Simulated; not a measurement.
### Question
Te₂Pt in space group P-3m1 (No. 164; Te on 2d, Pt on 1a) is relaxed with PBE in a plane-wave PAW code. What lattice parameters of the conventional cell result?

### Answer
a = 4.088 Å, c = 5.394 Å.

### Question
Give the free coordinates with the occupied sites.

### Answer
In one choice of origin and axes:

| atom | site | symmetry | x | y | z |
|---|---|---|---|---|---|
| Te | 2d | 3m. | 0.3333 | 0.6667 | 0.2526 |
| Pt | 1a | -3m. | 0.0000 | 0.0000 | 0.0000 |

### Question
Is it a metal or does it have a gap at this level?

### Answer
No gap at this level.

Measured, for comparison: a (Å) 4.026 [temperature not stated; as given in arXiv:2312.15371] against 4.088; c (Å) 5.221 [temperature not stated; as given in arXiv:2312.15371] against 5.394. The calculation is for a static lattice.

The PBE relaxation kept the symmetry of its start. No spin polarisation was allowed. A crystal of weakly bound layers computed without a dispersion correction: the cell and the soft elastic constants depend strongly on that. Scalar-relativistic: spin–orbit coupling is off unless named, which matters more the heavier the elements.

Potentials: the later of the program's two PAW sets.
